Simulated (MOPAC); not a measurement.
Input file for MOPAC: PM7 on C3H6 (SMILES C=CC).

```
PM7 1SCF PRECISE CHARGE=0 THREADS=1
C3H6

C      1.12950769 1    -0.67115626 1     3.57029724 1
C     -0.16874337 1    -0.47006322 1     3.75736122 1
C     -0.84839530 1     0.86061578 1     3.71749917 1
H      1.80807772 1     0.15207952 1     3.37585419 1
H      1.56225903 1    -1.66256075 1     3.60311412 1
H     -0.80914330 1    -1.32757355 1     3.94773269 1
H     -1.36883230 1     1.06426858 1     4.65755317 1
H     -0.13680307 1     1.66750095 1     3.53724494 1
H     -1.60395341 1     0.88912959 1     2.92682473 1
```

It printed:

```
*******************************************************************************
 **                                                                           **
 **                              MOPAC v23.2.5                                **
 **                                                                           **
 *******************************************************************************
 ** MOPAC's Digital Object Identifier: https://doi.org/10.5281/zenodo.6511958 **
 **                                                                           **
 ** Please cite the open-source release paper for use of this MOPAC version:  **
 ** J. E. Moussa and J. J. P. Stewart (2026)                                  **
 ** MOPAC: An open-source semiempirical molecular orbital program             **
 ** J. Open Source Softw., 11(119), 8025, https://doi.org/10.21105/joss.08025 **
 *******************************************************************************

                              PM7 CALCULATION RESULTS

 *******************************************************************************
 *  PM7        - The PM7 Hamiltonian to be used
 *
 *
 *
 *                 CHARGE ON SYSTEM = 0
 *
 *
 *
 *  PRECISE    - TIGHTER CRITERIA TO BE USED
 *  1SCF       - DO 1 SCF AND THEN STOP
 *  THREADS=1  - MULTI-THREADING NOT USED
 *  T=         - A TIME OF 172800.0 SECONDS REQUESTED
 *  DUMP=N     - RESTART FILE WRITTEN EVERY 7200.0 SECONDS REQUESTED
 *******************************************************************************
PM7 1SCF PRECISE CHARGE=0 THREADS=1
 C3H6

   ATOM   CHEMICAL          X               Y               Z
  NUMBER   SYMBOL      (ANGSTROMS)     (ANGSTROMS)     (ANGSTROMS)

     1       C          1.12950769  *  -0.67115626  *   3.57029724  *
     2       C         -0.16874337  *  -0.47006322  *   3.75736122  *
     3       C         -0.84839530  *   0.86061578  *   3.71749917  *
     4       H          1.80807772  *   0.15207952  *   3.37585419  *
     5       H          1.56225903  *  -1.66256075  *   3.60311412  *
     6       H         -0.80914330  *  -1.32757355  *   3.94773269  *
     7       H         -1.36883230  *   1.06426858  *   4.65755317  *
     8       H         -0.13680307  *   1.66750095  *   3.53724494  *
     9       H         -1.60395341  *   0.88912959  *   2.92682473  *



          CARTESIAN COORDINATES

    NO.       ATOM           X           Y           Z

     1         C          1.1295     -0.6712      3.5703
     2         C         -0.1687     -0.4701      3.7574
     3         C         -0.8484      0.8606      3.7175
     4         H          1.8081      0.1521      3.3759
     5         H          1.5623     -1.6626      3.6031
     6         H         -0.8091     -1.3276      3.9477
     7         H         -1.3688      1.0643      4.6576
     8         H         -0.1368      1.6675      3.5372
     9         H         -1.6040      0.8891      2.9268

 General Reference for PM7:
 "Optimization of Parameters for Semiempirical Methods VI: More Modifications to the
 NDDO Approximations and Re-optimization of Parameters", J. J. P. Stewart, J. Mol. Mod., 1:32, 19 (2013)
 https://link.springer.com/article/10.1007/s00894-012-1667-x

           Empirical Formula: C3 H6  =     9 atoms



      MOLECULAR POINT GROUP   :   Cs


      RHF CALCULATION, NO. OF DOUBLY OCCUPIED LEVELS = 9


 -------------------------------------------------------------------------------
 PM7 1SCF PRECISE CHARGE=0 THREADS=1
 C3H6



     1SCF WAS SPECIFIED, SO BFGS WAS NOT USED
     SCF FIELD WAS ACHIEVED


                              PM7 CALCULATION
                                                       MOPAC v23.2.5 Linux




          FINAL HEAT OF FORMATION =          4.82418 KCAL/MOL =      20.18436 KJ/MOL


          COSMO AREA              =         91.72 SQUARE ANGSTROMS
          COSMO VOLUME            =         73.66 CUBIC ANGSTROMS

          IONIZATION POTENTIAL    =         10.173231 EV
          HOMO LUMO ENERGIES (EV) =        -10.173  1.179
          NO. OF FILLED LEVELS    =          9
          MOLECULAR WEIGHT        =         42.0804         POINT GROUP:  Cs

          MOLECULAR DIMENSIONS (Angstroms)

            Atom       Atom       Distance
            H     7    H     5     4.13990
            H     6    H     4     2.88401
            H     9    H     7     1.70875


          SCF CALCULATIONS        =          1





   ATOM   CHEMICAL          X               Y               Z
  NUMBER   SYMBOL      (ANGSTROMS)     (ANGSTROMS)     (ANGSTROMS)

     1       C          1.12950769  *  -0.67115626  *   3.57029724  *
     2       C         -0.16874337  *  -0.47006322  *   3.75736122  *
     3       C         -0.84839530  *   0.86061578  *   3.71749917  *
     4       H          1.80807772  *   0.15207952  *   3.37585419  *
     5       H          1.56225903  *  -1.66256075  *   3.60311412  *
     6       H         -0.80914330  *  -1.32757355  *   3.94773269  *
     7       H         -1.36883230  *   1.06426858  *   4.65755317  *
     8       H         -0.13680307  *   1.66750095  *   3.53724494  *
     9       H         -1.60395341  *   0.88912959  *   2.92682473  *

                             CARTESIAN COORDINATES

   1    C        1.129507690    -0.671156260     3.570297240
   2    C       -0.168743370    -0.470063220     3.757361220
   3    C       -0.848395300     0.860615780     3.717499170
   4    H        1.808077720     0.152079520     3.375854190
   5    H        1.562259030    -1.662560750     3.603114120
   6    H       -0.809143300    -1.327573550     3.947732690
   7    H       -1.368832300     1.064268580     4.657553170
   8    H       -0.136803070     1.667500950     3.537244940
   9    H       -1.603953410     0.889129590     2.926824730


           Empirical Formula: C3 H6  =     9 atoms



      MOLECULAR POINT GROUP   :   Cs


                  EIGENVALUES
 -28.02139 -24.03262 -19.16504 -16.16199 -14.45634 -14.35442 -12.84098 -11.96784
 -10.17323   1.17917   4.37259   5.35550   5.63843   5.93056   6.09882   6.46667
   6.66388   6.90268


              NET ATOMIC CHARGES AND DIPOLE CONTRIBUTIONS

  ATOM NO.   TYPE          CHARGE      No. of ELECS.   s-Pop       p-Pop
    1          C          -0.346651        4.3467     1.09533     3.25133
    2          C          -0.092457        4.0925     1.08563     3.00683
    3          C          -0.449437        4.4494     1.04711     3.40233
    4          H           0.146455        0.8535     0.85354
    5          H           0.145599        0.8544     0.85440
    6          H           0.134220        0.8658     0.86578
    7          H           0.154723        0.8453     0.84528
    8          H           0.152465        0.8475     0.84753
    9          H           0.155083        0.8449     0.84492
 DIPOLE           X         Y         Z       TOTAL
 POINT-CHG.    -0.444     0.231     0.033     0.501
 HYBRID        -0.036     0.069    -0.004     0.078
 SUM           -0.479     0.300     0.029     0.566


          ATOMIC ORBITAL ELECTRON POPULATIONS

     Atom    s        px        py        pz
    1  C   1.09533   1.05113   1.13861   1.06158
    2  C   1.08563   1.01966   1.02207   0.96509
    3  C   1.04711   1.15041   1.07719   1.17473
    4  H   0.85354
    5  H   0.85440
    6  H   0.86578
    7  H   0.84528
    8  H   0.84753
    9  H   0.84492

 **********************
 *                    *
 * JOB ENDED NORMALLY *
 *                    *
 **********************




 == MOPAC DONE ==
```

The run finished.

Cost: roughly 0.03 core-seconds.
